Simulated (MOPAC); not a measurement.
# MgH (SMILES [MgH]) at AM1

What is the vertical ionisation energy of MgH at AM1? 

The calculation is run with MOPAC 23.2.5.

5 further runs of the same task are left out: 1 that didn't finish, 4 set aside as unsound or not needed.

**Experimental background.**

From Huber and Herzberg, Constants of Diatomic Molecules, for the gas: harmonic wavenumber 1495.2 cm⁻¹.

How close the calculation comes is told below.

## 1. The system as given

MgH has 2 atoms, charge 0, and is taken as a doublet. As SMILES, `[MgH]`. The shape was relaxed beforehand at AM1.

Bond lengths: Mg1–H2 1.729 Å.

## 2. Vibrational wavenumbers at AM1

Input file mol.mop:

```
am1 uhf thermo(200,600,200) force aux(precision=6) threads=1
HMg

Mg -0.743596 1 0.242184 1 -0.339490 1
H 0.772042 1 -0.242035 1 0.337182 1
```

On the command line:

```bash
$ mopac mol.mop
```

mol.out:

```text
MOPAC v23.2.5
AM1 CALCULATION RESULTS
[...]
           Empirical Formula: H Mg  =     2 atoms
      MOLECULAR POINT GROUP   :   C*v
[...]
 DIPOLE           X         Y         Z       TOTAL
 POINT-CHG.    -1.815     0.000     0.000     1.815
 HYBRID         0.065     0.000     0.000     0.065
 SUM           -1.750     0.000     0.000     1.750
          GRADIENT NORM =   0.00040
[...]
          ZERO POINT ENERGY       2.590 KCAL/MOL
[...]
 FREQUENCY          1812.04         Mg1 -- H 2        +100.0% (100.0%)    100.0%
[...]
   TEMP. (K)   PARTITION FUNCTION   H.O.F.    ENTHALPY  HEAT CAPACITY ENTROPY
                                   KCAL/MOL   CAL/MOLE    CAL/K/MOL  CAL/K/MOL
 298.00  VIB.     0.1000D+01                     0.8221     0.0241     0.0031
         ROT.     0.3555D+02                   592.1869     1.9872     9.0832
         INT.     0.3555D+02                   593.0090     2.0113     9.0863
         TRA.     0.1231D+27                  1480.4672     4.9680    35.6205
         TOT.                       52.759    2073.4762     6.9794    44.7068
 200.00  VIB.     0.1000D+01                     0.0113     0.0007     0.0001
         ROT.     0.2386D+02                   397.4409     1.9872     8.2908
[...]
           FORCE CONSTANT IN CARTESIAN COORDINATES (Millidynes/A)
    ATOM   CHEMICAL       X               Y               Z
   NUMBER   SYMBOL  FORCE CONSTANT  FORCE CONSTANT  FORCE CONSTANT
      1      Mg        1.872226        0.001413        0.001413
      2       H        1.872226        0.001413        0.001413
[...]
 * JOB ENDED NORMALLY *
[...]
```

It took 0.04 s on 1 thread of AMD EPYC 9R45 (Zen 5), shared host.

## 3. The singlet cation: the energy at AM1

Input file hmg.mop:

```
CHARGE=1 1SCF DISP SINGLET AM1 AUX(PRECISION=6) T=10M THREADS=1
energy of HMg

Mg    -0.743596 +1     0.242184 +1    -0.339490 +1
H      0.772042 +1    -0.242035 +1     0.337182 +1
```

On the command line:

```bash
$ mopac hmg.mop
```

hmg.out:

```text
MOPAC v23.2.5
AM1 CALCULATION RESULTS

 *  AM1        - The AM1 Hamiltonian to be used
 *  SINGLET    - SPIN STATE DEFINED AS A SINGLET
 *
 *
 *
 *                 CHARGE ON SYSTEM = +1
 *
 *
 *
 *  1SCF       - DO 1 SCF AND THEN STOP
 *  THREADS=1  - MULTI-THREADING NOT USED
 *  AUX        - OUTPUT AUXILIARY INFORMATION
 *  DISP       - PRINT DISPERSION AND HYDROGEN BOND ENERGIES
CHARGE=1 1SCF DISP SINGLET AM1 AUX(PRECISION=6) T=10M THREADS=1
 energy of HMg

   ATOM   CHEMICAL          X               Y               Z
  NUMBER   SYMBOL      (ANGSTROMS)     (ANGSTROMS)     (ANGSTROMS)

     1      Mg         -0.74359600  *   0.24218400  *  -0.33949000  *
     2       H          0.77204200  *  -0.24203500  *   0.33718200  *

          CARTESIAN COORDINATES

    NO.       ATOM           X           Y           Z

     1        Mg         -0.7436      0.2422     -0.3395
     2         H          0.7720     -0.2420      0.3372

           Empirical Formula: H Mg  =     2 atoms

      MOLECULAR POINT GROUP   :   C*v

 SINGLET STATE CALCULATION

      RHF CALCULATION, NO. OF DOUBLY OCCUPIED LEVELS = 1

 -------------------------------------------------------------------------------
 CHARGE=1 1SCF DISP SINGLET AM1 AUX(PRECISION=6) T=10M THREADS=1
 energy of HMg

     1SCF WAS SPECIFIED, SO BFGS WAS NOT USED
     SCF FIELD WAS ACHIEVED

                              AM1 CALCULATION

          FINAL HEAT OF FORMATION =        229.24831 KCAL/MOL =     959.17495 KJ/MOL

          TOTAL ENERGY            =       -643.10657 KCAL/MOL = ELECTRONIC ENERGY + CORE-CORE REPULSION
          ENERGY OF ATOMS         =        872.35489 KCAL/MOL
                              SUM =        229.24831 KCAL/MOL
          DISPERSION ENERGY       =          0.00000 KCAL/MOL
                              SUM =        229.24831 KCAL/MOL = FINAL HEAT OF FORMATION

          TOTAL ENERGY            =        -27.88774 EV
          ELECTRONIC ENERGY       =        -41.57484 EV
          CORE-CORE REPULSION     =         13.68710 EV
          COSMO AREA              =         56.83 SQUARE ANGSTROMS
          COSMO VOLUME            =         38.88 CUBIC ANGSTROMS

          IONIZATION POTENTIAL    =         16.324682 EV
          HOMO LUMO ENERGIES (EV) =        -16.325 -7.512
          NO. OF FILLED LEVELS    =          1
          MOLECULAR WEIGHT        =         25.3129         POINT GROUP:  C*v

          MOLECULAR DIMENSIONS (Angstroms)

            Atom       Atom       Distance
            H     2   Mg     1     1.72902
            H     2   Mg     1     0.00000
           Mg     1    H     2     0.00000

          SCF CALCULATIONS        =          1

          WALL-CLOCK TIME         =      0.000 SECONDS
          COMPUTATION TIME        =      0.004 SECONDS

   ATOM   CHEMICAL          X               Y               Z
  NUMBER   SYMBOL      (ANGSTROMS)     (ANGSTROMS)     (ANGSTROMS)

     1      Mg         -0.74359600  *   0.24218400  *  -0.33949000  *
     2       H          0.77204200  *  -0.24203500  *   0.33718200  *

                             CARTESIAN COORDINATES

   1   Mg       -0.743596000     0.242184000    -0.339490000
   2    H        0.772042000    -0.242035000     0.337182000

           Empirical Formula: H Mg  =     2 atoms

      MOLECULAR POINT GROUP   :   C*v

                  EIGENVALUES
 -16.32468  -7.51220  -4.10038  -4.10038  -1.62768

              NET ATOMIC CHARGES AND DIPOLE CONTRIBUTIONS

  ATOM NO.   TYPE          CHARGE      No. of ELECS.   s-Pop       p-Pop
    1         Mg           0.962776        1.0372     0.67333     0.36389
    2          H           0.037224        0.9628     0.96278
 DIPOLE           X         Y         Z       TOTAL
 POINT-CHG.    -0.019     0.006    -0.008     0.022
 HYBRID        -3.984     1.273    -1.779     4.544
 SUM           -4.003     1.279    -1.787     4.566

          ATOMIC ORBITAL ELECTRON POPULATIONS

     Atom    s        px        py        pz
    1 Mg   0.67333   0.27962   0.02854   0.05574
    2  H   0.96278

 *                    *
 * JOB ENDED NORMALLY *
 *                    *

 TOTAL JOB TIME:             0.01 SECONDS

 == MOPAC DONE ==
```

Run time: 0.04 s. Hardware: 1 thread of AMD EPYC 9R45 (Zen 5), shared host.

## 4. Outcome

At AM1:

```
                                          quantity           value
                     run 2, AM1: heat of formation   52.8 kcal/mol
                   run 2, AM1: harmonic wavenumber       1812 cm⁻¹
                     run 2, AM1: zero-point energy     10.8 kJ/mol
                      singlet cation: total energy     -1.02486 Eh
                       singlet cation: HOMO energy       -16.32 eV
                       singlet cation: LUMO energy        -7.51 eV
                     singlet cation: HOMO–LUMO gap         8.81 eV
                 singlet cation: heat of formation  229.2 kcal/mol
vertical ionisation energy (to the singlet cation)        7.653 eV
```

What this shows: Removing an electron at fixed nuclei costs 7.65 eV (176 kcal/mol). The one mode (run 2, AM1) is real, so the shape is a minimum at this level. Experiment gives 1495 cm⁻¹ for the harmonic wavenumber (Huber and Herzberg, Constants of Diatomic Molecules), so the computed value is 317 cm⁻¹ (21 %) too high.
